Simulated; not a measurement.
According to DFT-r²SCAN with PAW potentials, Ag$_{2}$O in the cubic phase (Pn-3m; Ag on 4c, O on 2a) relaxes to a = 4.757 Å. Ag has 2 nearest neighbours from 2.06 Å (linear); O has 4 nearest neighbours from 2.06 Å (tetrahedral). Its formation energy from the elements is -136 meV/atom, with no fitted shifts.

The Kohn–Sham gap is 0.24 eV (direct). The valence maximum lies at Γ and the conduction minimum at Γ.

Measured, for comparison: gap (eV) 1.20 [photoconductivity; temperature not stated; as given in Jiangang He, Cesare Franchini, Journal of Physics Condensed Matter (2017), arXiv:1706.08159] against 0.24 (no spin–orbit coupling); a (Å) 4.745 [0 K or low temperature; 15 K; as given in M. K. Gupta, R. Mittal, S. L. Chaplot et al., Journal of Applied Physics (2014), arXiv:1311.4701] against 4.757; ΔH_f (eV/atom) -0.11 [room temperature; 298 K; as given in arXiv:1811.08952] against -0.14. The calculation is for a static lattice.

The cell was relaxed with r²SCAN under the symmetry of its start. The run is not spin-polarised. The references are the lowest solids computed at this level, not always the standard phases (solids in place of the gases). Spin–orbit coupling is left out wherever it is not named.

Potentials: the later of the program's two PAW sets.
